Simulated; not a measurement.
According to DFT-LDA with PAW potentials, SnS in the orthorhombic phase (Pnma; Sn on 4c, S on 4c) relaxes to a = 10.987 Å, b = 3.952 Å, c = 4.187 Å. Its formation energy from the elements is -0.50 eV/atom, with no fitted shifts.

It is gapped at this level: 0.51 eV (indirect). The electron mass is 0.072, 0.17, 3.1 mₑ (principal values). The hole mass is 0.13, 0.13, 1.6 mₑ (principal values).

An equation-of-state fit gives a bulk modulus of 42.4 GPa. The elastic constants imply a Debye temperature near 258 K. Without the LO–TO term the highest mode at Γ lies at 34.3 meV.

Measured, for comparison: gap (eV) 1.08 [compiled measured gap; temperature not stated; as given in Manish Kothakonda, Aaron D. Kaplan, Eric B. Isaacs et al., ACS Materials Au (2022), arXiv:2208.02841] against 0.51 (no spin–orbit coupling). The calculation is for a static lattice.

The LDA relaxation kept the symmetry of its start; of distortions, only those at the zone centre were tested. A crystal of weakly bound layers computed without a dispersion correction: the cell and the soft elastic constants depend strongly on that. The references are the lowest solids computed at this level, not always the standard phases. Spin–orbit coupling is left out wherever it is not named.

Potentials: the earlier of the program's two PAW sets. The files were generated under PBE; for other functionals the program regenerates the frozen cores, and for LDA and PBEsol the local potential too.
